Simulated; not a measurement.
# CF (sextet): one geometry, many settings

What do other methods and options give for CF (sextet) at this geometry, and how long do they take?

Computed with an electronic-structure code, Gaussian basis. Level: the settings change from run to run.

13 further runs of the same task are left out: 6 that didn't finish, 7 set aside as unsound or not needed. Runs told in other sessions of the task aren't counted.

## Step 1: The system

The geometry is a PBE0/def2-TZVP stationary point (not a proven minimum) of the parent state, kept for this charge and spin.

2 atoms, charge 0, spin multiplicity 6.

Atoms are counted from 1 here; the program's logs count them from 0.

Bond lengths: C1–F2 1.316 Å.

## Step 2: MP2 on ROHF/6-31G

The input, in.yaml:

```yaml
crystal:
  periodic: [false, false, false]
  atoms:
    - {symbol: C, position_ang: [0.000000, 0.000000, 0.000000]}
    - {symbol: F, position_ang: [0.000000, 0.000000, 1.315900]}
basis:
  gaussian: {orbitals: 6-31G, fitting: {mean_field: def2-universal-jkfit}}
magnetization: {spin_polarized: false, initial_magnetization: 5}
correlation: {method: mp2, electrons: outside_noble_gas}
```

Run with:

```bash
$ dft run in.yaml --threads 1 --pin off --events-out ev --progress --plain --max-ram 2393MiB
```

The log of the run:

```text
Functional definition: HF
  name "HF"
  cite "Fock, Z. Phys. 61, 126 (1930) doi:10.1007/BF01340294"
  parent pbe
  exchange = exact_x
  correlation = 0
152 factors; integrals over basis functions are off by at most 3.9e-3 eV
mean field evaluation 1: about -3713.2154 eV, gradient 3.0e1 eV
mean field evaluation 2: about -3716.5778 eV, gradient 2.1e1 eV
mean field evaluation 4: about -3717.3675 eV, gradient 7.2e-1 eV
mean field evaluation 8: about -3716.9377 eV, gradient 8.2e0 eV
mean field -3717.37021545 eV, -136.6108356937 hartree, gradient 1.0e-6 eV, S^2 8.750000; 2 other end points of the search recorded, 0 dependent functions left out
mean field evaluation 16: about -3716.0667 eV, gradient 1.7e1 eV
mean field evaluation 32: about -3715.9212 eV, gradient 3.5e0 eV
2 core orbitals not correlated: weight in the atoms' cores, before any rotation towards them, 1.000 or more for the frozen orbitals, at most 0.000 for the correlated occupied ones
reference -3717.37021545 eV, -136.6108356937 hartree; 8, 3 occupied and 8, 13 virtual orbitals, 152 factors
second order -2.66096022 eV of doubles, -0.06923302 eV of singles
Total energy: -3720.10040868 eV, -136.7111684444 hartree
```

Run time: 0.12 s. Hardware: 1 thread of Arm Neoverse V1, shared host.

## Step 3: MRCISD+Q(relaxed)(5,7)/6-31G

The input, in.yaml:

```yaml
crystal:
  periodic: [false, false, false]
  atoms:
    - {symbol: C, position_ang: [0.000000, 0.000000, 0.000000]}
    - {symbol: F, position_ang: [0.000000, 0.000000, 1.315900]}
basis:
  gaussian: {orbitals: 6-31G}
magnetization: {spin_polarized: false, initial_magnetization: 5}
correlation: {method: fic_mrcisd_q_relaxed, electrons: outside_noble_gas, active_space: {window: {electrons: 5, orbitals: 7}}}
```

The command is unchanged.

The log of the run (excerpt; [...] marks lines left out):

```text
Functional definition: HF
  name "HF"
  cite "Fock, Z. Phys. 61, 126 (1930) doi:10.1007/BF01340294"
  parent pbe
[...]
204 factors; integrals over basis functions are off by at most 1.6e-4 eV
[...]
mean field -3717.37158343 eV, -136.6108859662 hartree, gradient 1.1e-6 eV, S^2 8.750000; 2 other end points of the search recorded, 0 dependent functions left out
reference -3717.37158343 eV, -136.6108859662 hartree; 10, 5 occupied and 8, 13 virtual orbitals, 204 factors
state -3717.47764828 eV, -136.6147837773 hartree
contracted CI cycle   1: correlation 0.00000000 eV, 0.0000000000 hartree, residual 1.77e1 eV
contracted CI cycle   2: correlation -2.77977402 eV, -0.1021548109 hartree, residual 2.13e0 eV
contracted CI cycle   3: correlation -2.84320300 eV, -0.1044857829 hartree, residual 5.33e-1 eV
contracted CI cycle   4: correlation -2.84746405 eV, -0.1046423738 hartree, residual 1.32e-1 eV
contracted CI cycle   5: correlation -2.84779935 eV, -0.1046546960 hartree, residual 4.04e-2 eV
contracted CI cycle   6: correlation -2.84782359 eV, -0.1046555865 hartree, residual 9.73e-3 eV
contracted CI cycle   7: correlation -2.84782492 eV, -0.1046556356 hartree, residual 2.01e-3 eV
contracted CI cycle   8: correlation -2.84782498 eV, -0.1046556379 hartree, residual 5.49e-4 eV
state -3717.47764828 eV, -136.6147837773 hartree; corrected -3720.41504538 eV, -136.7227311298 hartree
Total energy: -3720.41504538 eV, -136.7227311298 hartree
```

Run time: 1.4 s. Hardware: 1 thread of Arm Neoverse V1, shared host.

From the report: 9 determinants; active occupations 1.00, 1.00, 1.00, 1.00, 1.00, 0.00, 0.00.

## Step 4: NEVPT2(9,8)/def2-mTZVP

The input, in.yaml:

```yaml
crystal:
  periodic: [false, false, false]
  atoms:
    - {symbol: C, position_ang: [0.000000, 0.000000, 0.000000]}
    - {symbol: F, position_ang: [0.000000, 0.000000, 1.315900]}
basis:
  gaussian: {orbitals: def2-mTZVP}
magnetization: {spin_polarized: false, initial_magnetization: 5}
correlation: {method: sc_nevpt2, electrons: outside_noble_gas, active_space: {window: {electrons: 9, orbitals: 8}}}
scf: {lower_state_search: off}
```

Same command.

The log of the run (excerpt; [...] marks lines left out):

```text
Functional definition: HF
  name "HF"
  cite "Fock, Z. Phys. 61, 126 (1930) doi:10.1007/BF01340294"
  parent pbe
[...]
321 factors; integrals over basis functions are off by at most 1.7e-3 eV
[...]
mean field -3720.04796886 eV, -136.7092413166 hartree, gradient 1.5e-6 eV, S^2 8.750000; 0 other end points of the search recorded, 0 dependent functions left out
reference -3720.04796886 eV, -136.7092413166 hartree; 10, 5 occupied and 28, 33 virtual orbitals, 321 factors
state -3720.50904295 eV, -136.7261854768 hartree
state -3720.50904295 eV, -136.7261854768 hartree; corrected -3725.12653513 eV, -136.8958751847 hartree
Total energy: -3725.12653513 eV, -136.8958751847 hartree
Checks for a lower state left out: stability, starts, cluster_reference, orbital_swaps, neighbouring_geometries, increment
```

Wall time 0.54 s (1 thread of Arm Neoverse V1, shared host).

From the report: 56 determinants; active occupations 2.00, 1.99, 1.00, 1.00, 1.00, 1.00, 1.00, 0.01.

## Step 5: CASSCF(5,6)/6-31G*

The input, in.yaml:

```yaml
crystal:
  periodic: [false, false, false]
  atoms:
    - {symbol: C, position_ang: [0.000000, 0.000000, 0.000000]}
    - {symbol: F, position_ang: [0.000000, 0.000000, 1.315900]}
basis:
  gaussian: {orbitals: "6-31G*"}
magnetization: {spin_polarized: false, initial_magnetization: 5}
correlation: {active_space: {window: {electrons: 5, orbitals: 6}}}
scf: {lower_state_search: off}
output: {forces: true}
```

The command is unchanged.

The log of the run (excerpt; [...] marks lines left out):

```text
Functional definition: HF
  name "HF"
  cite "Fock, Z. Phys. 61, 126 (1930) doi:10.1007/BF01340294"
  parent pbe
[...]
270 factors; integrals over basis functions are off by at most 1.6e-3 eV
[...]
mean field -3717.98320550 eV, -136.6333626626 hartree, gradient 1.4e-6 eV, S^2 8.750000; 0 other end points of the search recorded, 0 dependent functions left out
reference -3717.98320550 eV, -136.6333626626 hartree; 10, 5 occupied and 20, 25 virtual orbitals, 270 factors
state -3717.98320550 eV, -136.6333626626 hartree
[...]
Total energy: -3717.98320550 eV, -136.6333626626 hartree
Atom 0 at     0.000000     0.000000     0.000000 Å, force     0.000000     0.000000   -26.700309 eV/Å
Atom 1 at     0.000000     0.000000     1.315900 Å, force    -0.000000    -0.000000    26.700309 eV/Å
Dipole moment:     0.000000     0.000000     0.474335 e Å
Checks for a lower state left out: stability, starts, cluster_reference, orbital_swaps, neighbouring_geometries, increment
```

Wall time 0.15 s (1 thread of Arm Neoverse V1, shared host).

From the report: 6 determinants; active occupations 1.00, 1.00, 1.00, 1.00, 1.00, 0.00. With so small a space the active step adds no correlation: the energy is the mean field's.

## Step 6: CCSDT(Q)/6-31G

The input, in.yaml:

```yaml
crystal:
  periodic: [false, false, false]
  atoms:
    - {symbol: C, position_ang: [0.000000, 0.000000, 0.000000]}
    - {symbol: F, position_ang: [0.000000, 0.000000, 1.315900]}
basis:
  gaussian: {orbitals: 6-31G}
magnetization: {spin_polarized: false, initial_magnetization: 5}
hamiltonian: {xc: {name: B3LYP}}
correlation: {method: ccsdt_q, electrons: outside_noble_gas, diis_vectors: 4}
```

The command is unchanged.

The log of the run (excerpt; [...] marks lines left out):

```text
Functional definition: B3LYP
  name "B3LYP"
  cite "Stephens, Devlin, Chabalowski & Frisch, J. Phys. Chem. 98, 11623 (1994) doi:10.1021/j100096a001"
  cite "Becke, Phys. Rev. A 38, 3098 (1988) doi:10.1103/PhysRevA.38.3098"
  cite "Lee, Yang & Parr, Phys. Rev. B 37, 785 (1988) doi:10.1103/PhysRevB.37.785"
  cite "Vosko, Wilk & Nusair, Can. J. Phys. 58, 1200 (1980) doi:10.1139/p80-159"
[...]
345 factors; integrals over basis functions are off by at most 2.6e-8 eV
[...]
mean field -3730.81646622 eV, -137.1049762955 hartree, gradient 2.2e-6 eV, S^2 8.750000; 0 other end points of the search recorded, 0 dependent functions left out
[...]
2 core orbitals not correlated: weight in the atoms' cores, before any rotation towards them, 1.000 or more for the frozen orbitals, at most 0.000 for the correlated occupied ones
reference -3717.21383388 eV, -136.6050887769 hartree; 8, 3 occupied and 8, 13 virtual orbitals, 345 factors
second order -2.74131031 eV of doubles, -0.17532298 eV of singles
cycle   1  -3.06762258 eV  change   -1.5e-1 eV  update   3.5e-2
[...]
cycle  12  -3.19365302 eV  change   -9.2e-7 eV  update   1.3e-6
perturbative correction -0.00198897 eV, -0.0000730932 hartree
Total energy: -3720.40947587 eV, -136.7225264540 hartree
```

Run time: 3.6 s. Hardware: 1 thread of Arm Neoverse V1, shared host.

From the report: correlation -3.1956 eV; T1 0.013; largest double amplitude 0.04. The orbitals are Kohn-Sham ones, so correlation energy and T1 don't compare with those on Hartree-Fock orbitals.

## Step 7: CCSDT(Q)/B on ROHF/STO-3G

The input, in.yaml:

```yaml
crystal:
  periodic: [false, false, false]
  atoms:
    - {symbol: C, position_ang: [0.000000, 0.000000, 0.000000]}
    - {symbol: F, position_ang: [0.000000, 0.000000, 1.315900]}
basis:
  gaussian: {orbitals: STO-3G}
magnetization: {spin_polarized: false, initial_magnetization: 5}
correlation: {method: ccsdt_q_b, electrons: outside_noble_gas}
scf: {omitted_lower_state_checks: [cluster_reference]}
```

Launched as before.

The log of the run (excerpt; [...] marks lines left out):

```text
Functional definition: HF
  name "HF"
  cite "Fock, Z. Phys. 61, 126 (1930) doi:10.1007/BF01340294"
  parent pbe
[...]
149 factors; integrals over basis functions are off by at most 4.3e-8 eV
[...]
mean field -3666.87023583 eV, -134.7549956729 hartree, gradient 1.6e-6 eV, S^2 8.750000; 2 other end points of the search recorded, 0 dependent functions left out
2 core orbitals not correlated: weight in the atoms' cores, before any rotation towards them, 1.000 or more for the frozen orbitals, at most 0.000 for the correlated occupied ones
reference -3666.87023583 eV, -134.7549956729 hartree; 8, 3 occupied and 0, 5 virtual orbitals, 149 factors
second order -0.02584570 eV of doubles, -0.00000000 eV of singles
cycle   1  -0.03263319 eV  change   -6.8e-3 eV  update   6.3e-3
[...]
cycle   6  -0.03646344 eV  change   -1.6e-7 eV  update   1.0e-6
perturbative correction 0.00000000 eV, 0.0000000000 hartree
Total energy: -3666.90669927 eV, -134.7563356795 hartree
Checks for a lower state left out: cluster_reference
```

It took 0.24 s on 1 thread of Arm Neoverse V1, shared host.

From the report: correlation -0.0365 eV; T1 0.002; largest double amplitude 0.02.

## Step 8: CCSD(T) on UHF/6-31G

The input, in.yaml:

```yaml
crystal:
  periodic: [false, false, false]
  atoms:
    - {symbol: C, position_ang: [0.000000, 0.000000, 0.000000]}
    - {symbol: F, position_ang: [0.000000, 0.000000, 1.315900]}
basis:
  gaussian: {orbitals: 6-31G}
magnetization: {spin_polarized: true, initial_magnetization: 5}
correlation: {method: ccsd_t, electrons: outside_noble_gas}
scf: {lower_state_search: off}
output: {forces: true}
```

Launched as before.

The log of the run (excerpt; [...] marks lines left out):

```text
Functional definition: HF
  name "HF"
  cite "Fock, Z. Phys. 61, 126 (1930) doi:10.1007/BF01340294"
  parent pbe
[...]
204 factors; integrals over basis functions are off by at most 1.6e-4 eV
[...]
mean field -3717.47435275 eV, -136.6146626688 hartree, gradient 1.7e-6 eV, S^2 8.754196; 0 other end points of the search recorded, 0 dependent functions left out
2 core orbitals not correlated: weight in the atoms' cores, before any rotation towards them, 1.000 or more for the frozen orbitals, at most 0.000 for the correlated occupied ones
reference -3717.47435275 eV, -136.6146626688 hartree; 8, 3 occupied and 8, 13 virtual orbitals, 204 factors
second order -2.62887388 eV of doubles, -0.00000000 eV of singles
cycle   1  -2.82940215 eV  change   -2.0e-1 eV  update   3.4e-2
[...]
cycle  10  -2.92912471 eV  change   -4.1e-8 eV  update   8.8e-7
perturbative correction -0.02437816 eV, -0.0008958807 hartree
[...]
Total energy: -3720.42785561 eV, -136.7232018971 hartree
Atom 0 at     0.000000     0.000000     0.000000 Å, force    -0.000000    -0.000000   -29.218336 eV/Å
Atom 1 at     0.000000     0.000000     1.315900 Å, force    -0.000000    -0.000000    29.218336 eV/Å
Dipole moment:     0.000000     0.000000     0.444839 e Å
Checks for a lower state left out: starts, cluster_reference, orbital_swaps, neighbouring_geometries, increment
```

Run time: 0.39 s. Hardware: 1 thread of Arm Neoverse V1, shared host.

From the report: ⟨S²⟩ of the determinant 8.754 (pure sextet: 8.75); correlation -2.9535 eV; T1 0.007; largest double amplitude 0.04.

## Step 9: CCSD(T) on ROHF/6-31G

Edit in.yaml of step 8 so:

```diff
@@ -7,5 +7,4 @@
   gaussian: {orbitals: 6-31G}
-magnetization: {spin_polarized: true, initial_magnetization: 5}
+magnetization: {spin_polarized: false, initial_magnetization: 5}
 correlation: {method: ccsd_t, electrons: outside_noble_gas}
 scf: {lower_state_search: off}
-output: {forces: true}
```

The command is unchanged.

The log of the run (excerpt; [...] marks lines left out):

```text
Functional definition: HF
  name "HF"
  cite "Fock, Z. Phys. 61, 126 (1930) doi:10.1007/BF01340294"
  parent pbe
[...]
204 factors; integrals over basis functions are off by at most 1.6e-4 eV
[...]
mean field -3717.37158343 eV, -136.6108859662 hartree, gradient 1.1e-6 eV, S^2 8.750000; 0 other end points of the search recorded, 0 dependent functions left out
2 core orbitals not correlated: weight in the atoms' cores, before any rotation towards them, 1.000 or more for the frozen orbitals, at most 0.000 for the correlated occupied ones
reference -3717.37158343 eV, -136.6108859662 hartree; 8, 3 occupied and 8, 13 virtual orbitals, 204 factors
second order -2.66081448 eV of doubles, -0.06922165 eV of singles
cycle   1  -2.92885963 eV  change   -2.0e-1 eV  update   3.5e-2
[...]
cycle   8  -3.02910184 eV  change   -3.5e-6 eV  update   8.8e-6
perturbative correction -0.02578747 eV, -0.0009476720 hartree
Total energy: -3720.42647274 eV, -136.7231510775 hartree
Checks for a lower state left out: stability, starts, cluster_reference, orbital_swaps, neighbouring_geometries, increment
```

Run time: 0.3 s. Hardware: 1 thread of Arm Neoverse V1, shared host.

From the report: correlation -3.0549 eV; T1 0.011; largest double amplitude 0.04.

## Step 10: CCSD on UHF/cc-pVDZ

The input, in.yaml:

```yaml
crystal:
  periodic: [false, false, false]
  atoms:
    - {symbol: C, position_ang: [0.000000, 0.000000, 0.000000]}
    - {symbol: F, position_ang: [0.000000, 0.000000, 1.315900]}
basis:
  gaussian: {orbitals: cc-pVDZ}
magnetization: {spin_polarized: true, initial_magnetization: 5}
correlation: {method: ccsd, electrons: all, diis_vectors: 4}
output: {forces: true}
```

Launched as before.

The log of the run (excerpt; [...] marks lines left out):

```text
Functional definition: HF
  name "HF"
  cite "Fock, Z. Phys. 61, 126 (1930) doi:10.1007/BF01340294"
  parent pbe
[...]
262 factors; integrals over basis functions are off by at most 1.1e-3 eV
[...]
mean field -3718.45409617 eV, -136.6506675756 hartree, gradient 1.4e-6 eV, S^2 8.755431; 4 other end points of the search recorded, 0 dependent functions left out
determinant -3718.45409617 eV, -136.6506675756 hartree, with singles and doubles -3723.97460868 eV, -136.8535426683 hartree
determinant -3715.17520235 eV, -136.5301704502 hartree, with singles and doubles -3720.58061333 eV, -136.7288156399 hartree
reference -3718.45409617 eV, -136.6506675756 hartree; 10, 5 occupied and 18, 23 virtual orbitals, 262 factors
second order -5.01973229 eV of doubles, -0.00000000 eV of singles
cycle   1  -5.52057148 eV  change   -5.9e-5 eV  update   9.8e-5
[...]
cycle   5  -5.52057985 eV  change   -6.2e-6 eV  update   1.3e-6
[...]
Total energy: -3723.97467602 eV, -136.8535451432 hartree
Atom 0 at     0.000000     0.000000     0.000000 Å, force     0.000000     0.000000   -25.932488 eV/Å
Atom 1 at     0.000000     0.000000     1.315900 Å, force    -0.000000    -0.000000    25.932488 eV/Å
Dipole moment:    -0.000000    -0.000000     0.477387 e Å
```

It took 1.3 s on 1 thread of Arm Neoverse V1, shared host.

From the report: ⟨S²⟩ of the determinant 8.755 (pure sextet: 8.75); correlation -5.5206 eV; T1 0.008; largest double amplitude 0.04.

## Step 11: The runs in one table

Where basis and cores are those of an earlier FCI/6-31G run (-3720.4323 eV), and the records show the same count of frozen orbitals and kind of state, the miss against it is given; a blank cell means that this couldn't be shown.

```tsv
level	correlated	functions	energy (eV)	from FCI (meV)	time
MP2 on ROHF/6-31G	outside noble gas	18	-3720.1004	331.9	0.12 s
MRCISD+Q(relaxed)(5,7)/6-31G	outside noble gas	18	-3720.4150	17.3	1.4 s
NEVPT2(9,8)/def2-mTZVP	outside noble gas	38	-3725.1265		0.54 s
CASSCF(5,6)/6-31G*		30	-3717.9832		0.15 s
CCSDT(Q)/6-31G (on B3LYP orbitals)	outside noble gas	18	-3720.4095	22.8	3.6 s
CCSDT(Q)/B on ROHF/STO-3G	outside noble gas	10	-3666.9067		0.24 s
CCSD(T) on UHF/6-31G	outside noble gas	18	-3720.4279	4.5	0.39 s
CCSD(T) on ROHF/6-31G	outside noble gas	18	-3720.4265	5.9	0.3 s
CCSD on UHF/cc-pVDZ	all	28	-3723.9747		1.3 s
```

## Step 12: Outcome

| quantity | value |
| --- | --- |
| runs | 9 |
| quickest | MP2 on ROHF/6-31G, 0.12 s |
| slowest | CCSDT(Q)/6-31G (on B3LYP orbitals), 3.6 s |

What this shows: Total energies in different bases, with other cores or another treatment of relativity can't be set against each other. CCSDT(Q)/6-31G (on B3LYP orbitals) took 30 times as long as MP2 on ROHF/6-31G; the jobs differ in more than the method. Among the correlated runs with a miss given, it spans +4 to +332 meV. Cores frozen from Kohn-Sham orbitals shift the total energy.
